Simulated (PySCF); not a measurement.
# S₂: from the state search to spectroscopic constants

One job finds the state of S₂, follows it along the bond with each method and fits the curves.

The runs use PySCF 2.14.0; S aug-pcseg-1, no relativity.

## Step 1: Input

Settings of the job:

```json
{
  "atoms": "S, S",
  "charge": "0",
  "basis": "S aug-pcseg-1",
  "Hamiltonian": "no relativity",
  "basis functions": "54",
  "electrons treated": "32",
  "masses in u": "31.9721, 31.9721",
  "levels": "PBE0, PBE, r²SCAN, LDA, B3LYP, TPSSh, HSE06, HF, MP2, SCS-MP2, CCSD, CCSD(T)",
  "grid": "80 radial by 434 angular points",
  "occupations": "held fixed by the projection of orbital angular momentum",
  "dissociation limit": "S + S, each in its ground configuration",
  "starting distance in angstrom": "1.970",
  "values of 2S to try": "0, 2, 4"
}
```

The run is started by

```bash
$ OMP_NUM_THREADS=1 python dia.py task.json out
```

After this run come: First curve: PBE0; Other states along the same grid; PBE; r²SCAN (meta-GGA); LDA (local density); B3LYP (global hybrid GGA); TPSSh (hybrid meta-GGA); HSE06 (range-separated hybrid); UHF (mean field); MP2 and coupled cluster.

What does the calculation give? Wanted: for each run, Re; ωe; De.

As calculated:

Lowest PBE0 solution found, without spin–orbit coupling: ³Σg⁻ (triplet), unpaired electrons π ↑↑. State 2 has its PBE0 minimum 0.24 eV higher, as a spin-mixed determinant (⟨S²⟩ = 1.01), so this is no gap between pure states. State 3 has its PBE0 minimum 1.06 eV higher. State 4 has its PBE0 minimum 3.77 eV higher. The other levels ran on the lowest alone.

```csv
level,Re (Å),ωe (cm⁻¹),De (eV)
UHF,1.884,807,1.91
UHF-MP2,1.933,690,3.84
UHF-SCS-MP2,1.925,710,3.58
UHF-CCSD,1.926,717,3.41
UHF-CCSD(T),1.937,691,3.62
LDA,1.925,704,5.58
PBE,1.937,688,4.75
r²SCAN,1.920,716,4.55
TPSSh,1.922,713,4.33
B3LYP,1.930,702,4.21
PBE0,1.909,740,4.35
HSE06,1.911,736,4.34
measured,1.8892,725.65,n/a
```

De is counted to S + S in their ground configurations.

Measured values: Huber and Herzberg, Constants of Diatomic Molecules, 1979.

Differences from the measured constants:

```csv
level,Re (mÅ),ωe (%)
UHF,-5,+11.2
UHF-MP2,+44,-5.0
UHF-SCS-MP2,+36,-2.2
UHF-CCSD,+37,-1.2
UHF-CCSD(T),+48,-4.7
LDA,+35,-3.0
PBE,+48,-5.2
r²SCAN,+31,-1.4
TPSSh,+33,-1.7
B3LYP,+41,-3.2
PBE0,+20,+1.9
HSE06,+22,+1.4
```

**Reading.** Judged by the measured constants: best bond length UHF (-5 mÅ), worst UHF-CCSD(T) and PBE (+48 mÅ); best wavenumber UHF-CCSD (-1.2 %), worst UHF (+11.2 %). Hartree–Fock falls on the short and stiff side, its usual fault. PBE has the long and soft bond that GGAs tend to give. In a basis this small the correlated methods are far from their limit, so the ranking is that of method and basis together. Of the levels with a De here, UHF gives the least (1.91 eV) and LDA the most (5.58 eV).

Correlated steps freeze 10 core orbitals. At UHF the stretched side of the curve climbs above De, by a hump or because the determinant held fixed goes to a higher limit.

**Sources of the measured values.**

From Huber and Herzberg, Constants of Diatomic Molecules, 1979, for the gas: bond length Re 1.8892 Å; harmonic wavenumber ωe 725.65 cm⁻¹.
